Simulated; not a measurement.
According to the unnamed program at the PBEsol level (PAW), Yb in the fcc (Cu type) structure (Fm-3m) relaxes to a = 5.069 Å. Yb has 12 nearest neighbours from 3.58 Å (cuboctahedral).

Electronic character: metallic (no gap). The magnetic state found is non-magnetic (starting moments vanished).

An equation-of-state fit gives a bulk modulus of 21.0 GPa. The relaxed-ion elastic constants in GPa are C11 = 24.1, C12 = 18.7, C44 = 24.7. The elastic constants imply a Debye temperature near 115 K.

Measured, for comparison: B₀ (GPa) 16.3 [temperature not stated; as given in doi:10.1007/BF02743909 (ytterbium under pressure), abstract] against 21.0. The calculation is for a static lattice.

The PBEsol relaxation kept the symmetry of its start. The workflow began spin-polarised and lost its moments. The volume lies over 15 % below that of the usual cell of this phase: another minimum, or an error of the functional. The 4f shell is in the valence. No Hubbard U is applied. As this level gives no gap, shear constants depend on the k-mesh and smearing (Fermi–Dirac, 0.1 eV here). Spin–orbit coupling is left out wherever it is not named.

Potentials: the later of the program's two PAW sets.
